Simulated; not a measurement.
**BNH (quartet): wave-function methods side by side at distance B1–H3 = 1.898 Å, cc-pVDZ**

Aim: climb from Hartree-Fock through coupled cluster and multireference methods for BNH (quartet) at one geometry and basis, and see what each rung misses.

Method: cc-pVDZ, core rule «outside noble gas», up to 2 orbitals frozen; program: unnamed code, Gaussian basis.

The runs, in order: UHF; CCSD(T) on ROHF; CCSD(T) on UHF; BCCD(T) on ROHF; CISD; CCSDT(Q) on ROHF; CCSDT(Q) on UHF; CASSCF and MRCISD+Q, 5 electrons in 5 orbitals; CASSCF and NEVPT2, 5 electrons in 5 orbitals; CASSCF and MRCISD+Q, 9 electrons in 9 orbitals; CASSCF and NEVPT2, 9 electrons in 9 orbitals.

19 further runs of the same task are left out: 2 for a known fault of the program, 1 for a mislabelled method, 14 that didn't finish, 2 set aside as unsound or not needed.

**1. The geometry**

The geometry derives from a PBE0/def2-TZVP stationary point (not a proven minimum). One bond is set to the value named and the two fragments are kept rigid.

3 atoms, charge 0, spin multiplicity 4.

Atoms are counted from 1 here; the program's logs count them from 0.

Bond lengths: B1–N2 1.503 Å.

As a file:

```xyz
3
charge 0, multiplicity 4
B     0.0000   -0.2067    0.7565
N     0.0000    0.0660   -0.7215
H     0.0000    1.2998    1.9111
```

In the tables R marks a restricted open-shell determinant and U an unrestricted one; 'valence' is the active space of 9 electrons in 9 orbitals; 'pair' is the active space of 5 electrons in 5 orbitals; energies count from the table's Hartree-Fock row.

**2. UHF**

in.yaml reads:

```yaml
crystal:
  periodic: [false, false, false]
  atoms:
    - {symbol: B, position_ang: [0.000000, -0.206670, 0.756536]}
    - {symbol: N, position_ang: [0.000000, 0.065983, -0.721453]}
    - {symbol: H, position_ang: [0.000000, 1.299781, 1.911096]}
basis:
  gaussian: {orbitals: cc-pVDZ}
magnetization: {spin_polarized: true, initial_magnetization: 3}
hamiltonian: {xc: hf}
output: {orbitals: {seedname: orbitals}}
```

Launch:

```bash
> dft run in.yaml --threads 1 --pin off --events-out ev --progress --plain --max-ram 2393MiB
```

Standard output:

```text
Functional definition: HF
  name "HF"
  cite "Fock, Z. Phys. 61, 126 (1930) doi:10.1007/BF01340294"
  parent pbe
  exchange = exact_x
  correlation = 0
314 factors; integrals over basis functions are off by at most 1.5e-3 eV
mean field evaluation 1: about -2161.6286 eV, gradient 9.7e0 eV
mean field evaluation 2: about -2161.6302 eV, gradient 9.7e0 eV
mean field evaluation 4: about -2163.2293 eV, gradient 2.6e0 eV
mean field evaluation 8: about -2163.5196 eV, gradient 3.2e-1 eV
mean field evaluation 16: about -2159.8924 eV, gradient 1.5e1 eV
mean field evaluation 32: about -2162.9352 eV, gradient 2.1e0 eV
mean field evaluation 64: about -2163.4603 eV, gradient 9.2e-1 eV
mean field -2163.53013799 eV, -79.5082660779 hartree, gradient 2.7e-5 eV, S^2 3.923157; 0 other end points of the search recorded, 0 dependent functions left out
reference -2163.53013799 eV, -79.5082660779 hartree; 8, 5 occupied and 25, 28 virtual orbitals, 314 factors
Total energy: -2163.53013799 eV, -79.5082660779 hartree
```

It took 0.21 s on 1 thread of Arm Neoverse V1, shared host.

From the report: ⟨S²⟩ of the determinant 3.923 (pure quartet: 3.75).

**3. CCSD(T) on ROHF**

Changes to in.yaml since step 2:

```diff
@@ -8,4 +8,3 @@
   gaussian: {orbitals: cc-pVDZ}
-magnetization: {spin_polarized: true, initial_magnetization: 3}
-hamiltonian: {xc: hf}
-output: {orbitals: {seedname: orbitals}}
+magnetization: {spin_polarized: false, initial_magnetization: 3}
+correlation: {method: ccsd_t, electrons: outside_noble_gas}
```

Launched as before.

Standard output (excerpt; [...] marks lines left out):

```text
Functional definition: HF
  name "HF"
  cite "Fock, Z. Phys. 61, 126 (1930) doi:10.1007/BF01340294"
  parent pbe
[...]
314 factors; integrals over basis functions are off by at most 1.5e-3 eV
[...]
mean field -2163.03514755 eV, -79.4900755146 hartree, gradient 2.8e-6 eV, S^2 3.750000; 11 other end points of the search recorded, 0 dependent functions left out
[...]
determinant -2163.03514755 eV, -79.4900755146 hartree, with singles and doubles -2168.57685254 eV, -79.6937294168 hartree
determinant -2161.45379153 eV, -79.4319617526 hartree, with singles and doubles -2167.67911091 eV, -79.6607380202 hartree
determinant -2161.19247625 eV, -79.4223585933 hartree, with singles and doubles -2167.67341980 eV, -79.6605288759 hartree
determinant -2161.19056543 eV, -79.4222883721 hartree, with singles and doubles -2167.57181152 eV, -79.6567948405 hartree
determinant -2160.15622753 eV, -79.3842771554 hartree, with singles and doubles -2166.25681570 eV, -79.6084696352 hartree
2 core orbitals not correlated: weight in the atoms' cores, before any rotation towards them, 1.000 or more for the frozen orbitals, at most 0.000 for the correlated occupied ones
reference -2163.03514755 eV, -79.4900755146 hartree; 6, 3 occupied and 25, 28 virtual orbitals, 314 factors
second order -4.33796479 eV of doubles, -0.14184731 eV of singles
cycle   1  -5.54324940 eV  change   -1.5e-3 eV  update   6.1e-3
[...]
cycle  11  -5.56020136 eV  change   -1.9e-6 eV  update   9.6e-6
perturbative correction -0.17335748 eV, -0.0063707700 hartree
Total energy: -2168.76870639 eV, -79.7007799157 hartree
```

Run time: 2 s. Hardware: 1 thread of Arm Neoverse V1, shared host.

From the report: correlation -5.7336 eV; T1 0.056; largest double amplitude 0.14.

**4. CCSD(T) on UHF**

Changes to in.yaml since step 3:

```diff
@@ -8,3 +8,3 @@
   gaussian: {orbitals: cc-pVDZ}
-magnetization: {spin_polarized: false, initial_magnetization: 3}
+magnetization: {spin_polarized: true, initial_magnetization: 3}
 correlation: {method: ccsd_t, electrons: outside_noble_gas}
```

Launched as before.

Standard output (excerpt; [...] marks lines left out):

```text
Functional definition: HF
  name "HF"
  cite "Fock, Z. Phys. 61, 126 (1930) doi:10.1007/BF01340294"
  parent pbe
[...]
314 factors; integrals over basis functions are off by at most 1.5e-3 eV
[...]
mean field -2163.53013799 eV, -79.5082660779 hartree, gradient 1.9e-6 eV, S^2 3.923157; 7 other end points of the search recorded, 0 dependent functions left out
determinant -2163.53013799 eV, -79.5082660779 hartree, with singles and doubles -2168.60900920 eV, -79.6949111522 hartree
determinant -2162.01010587 eV, -79.4524059275 hartree, with singles and doubles -2167.72248631 eV, -79.6623320368 hartree
determinant -2161.67415185 eV, -79.4400598453 hartree, with singles and doubles -2167.41517775 eV, -79.6510386554 hartree
determinant -2161.56821185 eV, -79.4361666219 hartree, with singles and doubles -2166.15843814 eV, -79.6048543267 hartree
2 core orbitals not correlated: weight in the atoms' cores, before any rotation towards them, 1.000 or more for the frozen orbitals, at most 0.000 for the correlated occupied ones
reference -2163.53013799 eV, -79.5082660779 hartree; 6, 3 occupied and 25, 28 virtual orbitals, 314 factors
second order -3.98919614 eV of doubles, -0.00000000 eV of singles
cycle   1  -5.08037123 eV  change   -1.5e-3 eV  update   5.4e-3
[...]
cycle  13  -5.09266401 eV  change   -4.6e-6 eV  update   3.7e-6
perturbative correction -0.15366157 eV, -0.0056469585 hartree
Total energy: -2168.77646357 eV, -79.7010649867 hartree
```

Wall time 1.4 s (1 thread of Arm Neoverse V1, shared host).

From the report: ⟨S²⟩ of the determinant 3.923 (pure quartet: 3.75); correlation -5.2463 eV; T1 0.049; largest double amplitude 0.11.

**5. BCCD(T) on ROHF**

Changes to in.yaml since step 4:

```diff
@@ -8,3 +8,3 @@
   gaussian: {orbitals: cc-pVDZ}
-magnetization: {spin_polarized: true, initial_magnetization: 3}
-correlation: {method: ccsd_t, electrons: outside_noble_gas}
+magnetization: {spin_polarized: false, initial_magnetization: 3}
+correlation: {method: bccd_t, electrons: outside_noble_gas}
```

Same command.

Standard output (excerpt; [...] marks lines left out):

```text
Functional definition: HF
  name "HF"
  cite "Fock, Z. Phys. 61, 126 (1930) doi:10.1007/BF01340294"
  parent pbe
[...]
314 factors; integrals over basis functions are off by at most 1.5e-3 eV
[...]
mean field -2163.03514755 eV, -79.4900755146 hartree, gradient 2.8e-6 eV, S^2 3.750000; 11 other end points of the search recorded, 0 dependent functions left out
[...]
determinant -2163.03514755 eV, -79.4900755146 hartree, with singles and doubles -2168.57685254 eV, -79.6937294168 hartree
determinant -2161.45379153 eV, -79.4319617526 hartree, with singles and doubles -2167.67911091 eV, -79.6607380202 hartree
determinant -2161.19247625 eV, -79.4223585933 hartree, with singles and doubles -2167.67341980 eV, -79.6605288759 hartree
determinant -2161.19056543 eV, -79.4222883721 hartree, with singles and doubles -2167.57181152 eV, -79.6567948405 hartree
determinant -2160.15622753 eV, -79.3842771554 hartree, with singles and doubles -2166.25681570 eV, -79.6084696352 hartree
2 core orbitals not correlated: weight in the atoms' cores, before any rotation towards them, 1.000 or more for the frozen orbitals, at most 0.000 for the correlated occupied ones
reference -2163.03514755 eV, -79.4900755146 hartree; 6, 3 occupied and 25, 28 virtual orbitals, 314 factors
second order -4.33796479 eV of doubles, -0.14184731 eV of singles
cycle   1  -5.56079932 eV  change   -1.9e-2 eV  update   1.9e-2
[...]
cycle  15  -5.55850973 eV  change    8.7e-8 eV  update   9.1e-6
perturbative correction -0.18301168 eV, -0.0067255552 hartree
Total energy: -2168.77666896 eV, -79.7010725346 hartree
```

It took 2.4 s on 1 thread of Arm Neoverse V1, shared host.

From the report: correlation -5.7415 eV; largest double amplitude 0.12.

**6. CISD**

Changes to in.yaml since step 5:

```diff
@@ -9,2 +9,2 @@
 magnetization: {spin_polarized: false, initial_magnetization: 3}
-correlation: {method: bccd_t, electrons: outside_noble_gas}
+correlation: {active_space: {ras: {orbitals: [3, 3, 25], electrons: 9, max_holes: 2, max_particles: 2}, fixed_orbitals: true}}
```

Launched as before.

Standard output:

```text
Functional definition: HF
  name "HF"
  cite "Fock, Z. Phys. 61, 126 (1930) doi:10.1007/BF01340294"
  parent pbe
  exchange = exact_x
  correlation = 0
314 factors; integrals over basis functions are off by at most 1.5e-3 eV
mean field evaluation 1: about -2161.2341 eV, gradient 9.7e0 eV
mean field evaluation 2: about -2161.2357 eV, gradient 9.7e0 eV
mean field evaluation 4: about -2162.4905 eV, gradient 3.1e0 eV
mean field evaluation 8: about -2163.0168 eV, gradient 5.9e-1 eV
mean field evaluation 16: about -2163.0351 eV, gradient 2.8e-6 eV
mean field evaluation 32: about -2162.4539 eV, gradient 5.3e0 eV
mean field evaluation 64: about -2161.4632 eV, gradient 5.6e-1 eV
mean field evaluation 96: about -2161.4491 eV, gradient 3.4e-1 eV
mean field -2163.03514755 eV, -79.4900755146 hartree, gradient 2.8e-6 eV, S^2 3.750000; 8 other end points of the search recorded, 0 dependent functions left out
reference -2163.03514755 eV, -79.4900755146 hartree; 8, 5 occupied and 25, 28 virtual orbitals, 314 factors
state -2168.23150229 eV, -79.6810380292 hartree
Total energy: -2168.23150229 eV, -79.6810380292 hartree
```

Run time: 2.2 s. Hardware: 1 thread of Arm Neoverse V1, shared host.

From the report: 39,191 determinants.

**7. CCSDT(Q) on ROHF**

Changes to in.yaml since step 6:

```diff
@@ -9,2 +9,2 @@
 magnetization: {spin_polarized: false, initial_magnetization: 3}
-correlation: {active_space: {ras: {orbitals: [3, 3, 25], electrons: 9, max_holes: 2, max_particles: 2}, fixed_orbitals: true}}
+correlation: {method: ccsdt_q, electrons: outside_noble_gas}
```

Same command.

Standard output (excerpt; [...] marks lines left out):

```text
Functional definition: HF
  name "HF"
  cite "Fock, Z. Phys. 61, 126 (1930) doi:10.1007/BF01340294"
  parent pbe
[...]
595 factors; integrals over basis functions are off by at most 1.3e-7 eV
[...]
mean field -2163.03516656 eV, -79.4900762130 hartree, gradient 2.8e-6 eV, S^2 3.750000; 11 other end points of the search recorded, 0 dependent functions left out
[...]
determinant -2163.03516656 eV, -79.4900762130 hartree, with singles and doubles -2168.57687130 eV, -79.6937301059 hartree
determinant -2161.45381860 eV, -79.4319627476 hartree, with singles and doubles -2167.67912664 eV, -79.6607385983 hartree
determinant -2161.19249529 eV, -79.4223592929 hartree, with singles and doubles -2167.67343897 eV, -79.6605295805 hartree
determinant -2161.19058926 eV, -79.4222892476 hartree, with singles and doubles -2167.57182817 eV, -79.6567954524 hartree
determinant -2160.15626000 eV, -79.3842783487 hartree, with singles and doubles -2166.25684537 eV, -79.6084707256 hartree
2 core orbitals not correlated: weight in the atoms' cores, before any rotation towards them, 1.000 or more for the frozen orbitals, at most 0.000 for the correlated occupied ones
reference -2163.03516656 eV, -79.4900762130 hartree; 6, 3 occupied and 25, 28 virtual orbitals, 595 factors
second order -4.33798492 eV of doubles, -0.14184697 eV of singles
cycle   1  -5.13148541 eV  change   -6.5e-1 eV  update   8.7e-2
[...]
cycle  29  -5.79213516 eV  change    3.8e-7 eV  update   1.9e-7
perturbative correction -0.01220035 eV, -0.0004483546 hartree
Total energy: -2168.83950206 eV, -79.7033816086 hartree
```

Run time: 13 s. Hardware: 1 thread of Arm Neoverse V1, shared host.

From the report: correlation -5.8043 eV; T1 0.068; largest double amplitude 0.17.

(Part 1 of 2 ends here.)
